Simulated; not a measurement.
# CHB (singlet): trial inputs and their diagnosis at distance C2–H3 = 3.644 Å

3 inputs are run for CHB (singlet) as typed; the log has to tell whether the result can be used and what must change.

Program: an electronic-structure code, Gaussian basis. Level of theory: the settings change from run to run. These are calculated values, not measurements.

17 further runs of the same task are left out: 7 that didn't finish, 10 set aside as unsound or not needed.

**1. The geometry**

The geometry derives from a PBE0/def2-TZVP stationary point (not a proven minimum). One bond is set to the value named and the two fragments are kept rigid.

3 atoms, charge 0, spin multiplicity 1.

Atoms are counted from 1 here; the program's logs count them from 0.

Bond lengths: B1–C2 1.383 Å.

**2. Attempt 1**

Input file in.yaml:

```yaml
crystal:
  periodic: [false, false, false]
  atoms:
    - {symbol: B, position_ang: [0.000000, 0.018724, 0.869711]}
    - {symbol: C, position_ang: [0.000000, -0.186653, -0.497908]}
    - {symbol: H, position_ang: [0.000000, 2.023345, -3.395260]}
basis:
  gaussian: {orbitals: cc-pVDZ}
magnetization: {spin_polarized: false}
correlation: {method: mp2, frozen_orbitals: {B: 0}}
```

On the command line:

```sh
$ dft run in.yaml --threads 1 --pin off --events-out ev --progress --plain --max-ram 2393MiB
```

The log of the run:

```text
Functional definition: HF
  name "HF"
  cite "Fock, Z. Phys. 61, 126 (1930) doi:10.1007/BF01340294"
  parent pbe
  exchange = exact_x
  correlation = 0
Error: "frozen_orbitals" has no count for C
```

Run time: 0.03 s. Hardware: 1 thread of Intel Xeon 6975P-C, shared host.

What is wrong: The run was refused. The frozen-orbital counts are incomplete or too large. To mend it, leave frozen_orbitals out, or give each element a count that its core has.

**3. Attempt 2**

Input file in.yaml:

```yaml
crystal:
  periodic: [false, false, false]
  atoms:
    - {symbol: B, position_ang: [0.000000, 0.018724, 0.869711]}
    - {symbol: C, position_ang: [0.000000, -0.186653, -0.497908]}
    - {symbol: H, position_ang: [0.000000, 2.023345, -3.395260]}
basis:
  gaussian: {orbitals: 6-31G}
correlation: {active_space: {ras: {orbitals: [6, 0, 14], electrons: 32, max_holes: 2, max_particles: 2}, fixed_orbitals: true}}
accuracy: high
scf: {lower_state_search: off}
```

Launched as before.

The log of the run:

```text
Functional definition: HF
  name "HF"
  cite "Fock, Z. Phys. 61, 126 (1930) doi:10.1007/BF01340294"
  parent pbe
  exchange = exact_x
  correlation = 0
these checks for a lower state are left out or cut short: stability, starts, cluster_reference, orbital_swaps, neighbouring_geometries, increment
464 factors; integrals over basis functions are off by at most 3.4e-9 eV
mean field evaluation 1: about -1694.9279 eV, gradient 2.8e1 eV
mean field evaluation 2: about -1694.9326 eV, gradient 2.8e1 eV
mean field evaluation 4: about -1700.1039 eV, gradient 1.2e1 eV
mean field evaluation 8: about -1700.8958 eV, gradient 9.4e-1 eV
mean field evaluation 16: about -1701.1686 eV, gradient 1.1e-2 eV
mean field -1701.16864578 eV, -62.5167946389 hartree, gradient 8.2e-8 eV, S^2 0.000000; 0 other end points of the search recorded, 0 dependent functions left out
reference -1701.16864578 eV, -62.5167946389 hartree; 6, 6 occupied and 14, 14 virtual orbitals, 464 factors
Error: 32 electrons in 20 orbitals form no window around the highest filled level of the reference
```

Wall time 0.12 s (1 thread of Intel Xeon 6975P-C, shared host).

Diagnosis: The run stopped with an error. The electron count of the restricted space is wrong. To mend it, count the correlated electrons again.

**4. Attempt 3**

Input file in.yaml:

```yaml
crystal:
  periodic: [false, false, false]
  atoms:
    - {symbol: B, position_ang: [0.300000, -0.136653, -0.447908]}
    - {symbol: C, position_ang: [0.000000, -0.186653, -0.497908]}
    - {symbol: H, position_ang: [0.000000, 2.023345, -3.395260]}
basis:
  gaussian: {orbitals: STO-3G}
magnetization: {spin_polarized: true, initial_magnetization: 0}
correlation: {method: ccsdtq, electrons: outside_noble_gas}
accuracy: high
```

Launched as before.

The log of the run, cut to the lines that bear on the results:

```text
Functional definition: HF
  name "HF"
  cite "Fock, Z. Phys. 61, 126 (1930) doi:10.1007/BF01340294"
  parent pbe
[...]
167 factors; integrals over basis functions are off by at most 4.5e-8 eV
[...]
mean field -1307.01845356 eV, -48.0320422394 hartree, gradient 3.0e-8 eV, S^2 1.002771; 6 other end points of the search recorded, 0 dependent functions left out
determinant -1307.01845356 eV, -48.0320422394 hartree, with singles and doubles -1308.03180427 eV, -48.0692821913 hartree
determinant -1300.17136382 eV, -47.7804163325 hartree, with singles and doubles -1306.37822760 eV, -48.0085143694 hartree
2 core orbitals not correlated: weight in the atoms' cores, before any rotation towards them, 0.996 or more for the frozen orbitals, at most 0.004 for the correlated occupied ones
reference -1307.01845356 eV, -48.0320422394 hartree; 4, 4 occupied and 5, 5 virtual orbitals, 167 factors
second order -0.85884176 eV of doubles, -0.00000000 eV of singles
cycle   1  -0.98157056 eV  change   -1.2e-1 eV  update   1.7e-2
[...]
cycle  22  -1.01822986 eV  change   9.3e-11 eV  update  6.1e-10
Total energy: -1308.03668342 eV, -48.0694614965 hartree
```

It took 13 s on 1 thread of Intel Xeon 6975P-C, shared host.

**Diagnosis.** The run converged, which proves nothing about the input. One atom lies on top of another. The shortest distance is 0.31 Å, against 1.38 Å in the geometry of step 1. Its energy belongs to another geometry. To mend it, restore its position.

**5. Summary**

| attempt | level | ended | cause | time |
| --- | --- | --- | --- | --- |
| 1 | MP2 on RHF/cc-pVDZ | refused | the frozen-orbital counts are incomplete or too large | 0.03 s |
| 2 | CISD/6-31G | stopped by an error | the electron count of the restricted space is wrong | 0.12 s |
| 3 | CCSDTQ on UHF/STO-3G | converged | one atom lies on top of another | 13 s |

1 refused, 1 stopped by an error, 1 converged. The input that converges on a wrong geometry or spin is the dangerous one: no error points at it, so geometry and ⟨S²⟩ have to be checked.
